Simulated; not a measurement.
# Energy ranking of TaBe₂ structures

Theory: DFT PBE, scalar-relativistic, plane waves, PAW. Settings: cutoff 420 eV, Γ-centred meshes no coarser than 0.19 Å⁻¹ for metals and 0.3 Å⁻¹ for insulators (2π included), Gaussian smearing.

These are static lattice energies at zero pressure. Larger cells and other orderings weren't all tried, so the list isn't exhaustive. For metals, differences of a few meV/atom aren't resolved. Spin–orbit coupling is left out. No run is spin-polarised.

| # | started from | space group | atoms | V (Å³/atom) | ΔE (meV/atom) | gap on mesh (eV) |
| --- | --- | --- | --- | --- | --- | --- |
| 1 | database cell | Fd-3m (No. 227) | 6 | 11.6 | 0 | 0.00 |
| 2 | sites of a reported Th2Ag cell, changed | I4/mcm (No. 140) | 6 | 12.0 | 477 | 0.00 |

The lowest structure: Space group Fd-3m (No. 227), cubic, a = 6.521 Å. Ta has 12 Be at 2.70 Å and 4 Ta at 2.82 Å; around Be lie 6 Be at 2.31 Å and 6 Ta at 2.70 Å. Its energy against the elements is -0.19 eV/atom. Energies over the elements count from the lowest elemental structures computed at the same level, with no empirical corrections.

```xyz
6
Lattice="0.0000 3.2605 3.2605 3.2605 0.0000 3.2605 3.2605 3.2605 0.0000" Properties=species:S:1:pos:R:3 pbc="T T T"
Ta    1.6303    1.6303    1.6303
Ta    0.0000    0.0000    0.0000
Be    2.4454    4.0756    2.4454
Be    2.4454    2.4454    4.0756
Be    4.0756    2.4454    2.4454
Be    4.0756    4.0756    4.0756
```

The second: Space group I4/mcm (No. 140), tetragonal, a = 4.158 Å, c = 8.293 Å. Around Ta lie 8 Be at 2.58 Å and 4 Ta at 2.94 Å; around Be lie 1 Be at 2.05 Å, 4 Be at 2.17 Å and 4 Ta at 2.58 Å (next Be at 3.07 Å).

Run times: 8 of the runs behind this needed 4 s to 6.6 min of wall time each (median 18 s), on 1 to 4 threads of Arm Neoverse V2 or Intel Xeon Platinum 8488C (Sapphire Rapids), where recorded. Some hosts were shared, so the times are rough. The program was a development build.
